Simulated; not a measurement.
Zinc-blende HgSe was calculated with r²SCAN (PAW).

Settings: plane-wave cutoff 560 eV, 10×10×10 k mesh, Fermi–Dirac smearing 0.01 eV, scalar-relativistic PAW data made under PBE.

Pressure at four volumes; x = ln(V/29.546 Å³). One pressure is withheld.

```
V (Å³/atom)        x  P (GPa)
-----------  -------  -------
27.774       -0.0618        ?
28.364       -0.0408     2.27
29.546        0.0000     0.00
31.319        0.0583    -2.52
```

Q: Pass a parabola P(x) through the three rows shown, estimate the bulk modulus and its pressure derivative near zero pressure, and predict the withheld pressure.

A: Slopes between the rows: (0.00 − (2.27))/(0.0000 − (-0.0408)) = -55.64 and (-2.52 − (0.00))/(0.0583 − (0.0000)) = -43.22 GPa. Their difference over the span 0.0991 is c = 12.42/0.0991 = 125.3 GPa, so P(x) = 2.27 + (-55.64)(x − (-0.0408)) + 125.3 (x − (-0.0408))(x − (0.0000)). At the middle row B = −dP/dx = −[-55.64 + 125.3 × 0.0408] = 50.5 GPa, and B′ = dB/dP = 2c/B = 5.0. At x = -0.0618 the parabola gives 3.60 GPa; the run gives 3.62 GPa. The Birch–Murnaghan fit to the energies at all volumes has B0 = 50.1 GPa and B′ = 5.0.

Measured, for comparison: bulk modulus 50 GPa (temperature not stated, not corrected to a static lattice, our sources range from 48.5 to 51.6; as tabulated in Toher et al. (2017), arXiv:1611.05714). Computed (rounded) less measured: bulk modulus +0.2 % (inside the range of the sources held).

Spin–orbit coupling is not included; it can open a gap where bands touch, and shift volumes and moduli.
